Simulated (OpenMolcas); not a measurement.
# r2SCAN0/pcseg-1 run of C2H5Cl (chloroethane)

Aim: the energy of C2H5Cl (chloroethane). 

Program for the calculation: OpenMolcas 26.06.

3 further runs of the same task are left out: 3 set aside as unsound or not needed.

## 1. The system as given

C2H5Cl has 8 atoms, charge 0, and is taken as a singlet. SMILES: `CCCl`. The shape is that of a PBE0-D4/def2-TZVP optimisation.

Bond lengths: C1–C2 1.507 Å, C2–Cl3 1.788 Å, C1–H4 1.094 Å, C1–H5 1.091 Å, C1–H6 1.091 Å, C2–H7 1.089 Å, C2–H8 1.089 Å. Some angles: C1–C2–Cl3 111.4°, C1–C2–H7 111.9°, C1–C2–H8 111.9°, Cl3–C2–H7 106.3°, Cl3–C2–H8 106.3°, C2–C1–H4 109.6°, C2–C1–H5 111.0°, C2–C1–H6 111.0°, H7–C2–H8 108.7°, H4–C1–H5 108.4°.

## 2. A single-point energy at r2SCAN0/pcseg-1

File job.input:

```
&GATEWAY
BASLIB = $CurrDir
COORD
8
bohr
C     -0.83716757     1.10700156    -0.58766703
C      0.52354862    -1.17002393     0.44811076
Cl     3.52775963    -0.32968162     1.74512428
H     -2.66320992     0.52832963    -1.36470352
H      0.25520751     2.00112548    -2.09026386
H     -1.17274514     2.50394381     0.89098697
H      0.89765770    -2.57195505    -1.01240187
H     -0.53105084    -2.06872098     1.97083317
BASIS = pcseg-1
GROUP = NoSym
&SEWARD
&SCF
KSDFT = HYB_MGGA_XC_R2SCAN0
THRESHOLDS = 1e-06 0.001 0.001 0.01
PRORBITALS = 0
```

The basis set pcseg-1 is read from a file made from the Basis Set Exchange's data (not shown).

Started as:

```console
$ export MOLCAS_MEM=1860
$ pymolcas job.input > job.log
```

**Question.** What will come out? Wanted: total energy; dipole moment; HOMO energy; LUMO energy; HOMO–LUMO gap.

Computed results:

At r2SCAN0/pcseg-1:

```
     quantity          value
 total energy  -539.29110 Eh
dipole moment         2.32 D
  HOMO energy       -8.63 eV
  LUMO energy        1.11 eV
HOMO–LUMO gap        9.73 eV
```

Experiment gives 2.05 D for the dipole moment (NIST CCCBDB), so the computed value is 0.27 D (13 %) too high.

**Sources of the measured values.**

NIST CCCBDB quotes, for the gas: dipole moment 2.05 D.

The OpenMolcas run behind this (8 atoms in its input) took 6 s on one thread of Arm Neoverse V2. The host was shared, so the time is rough.
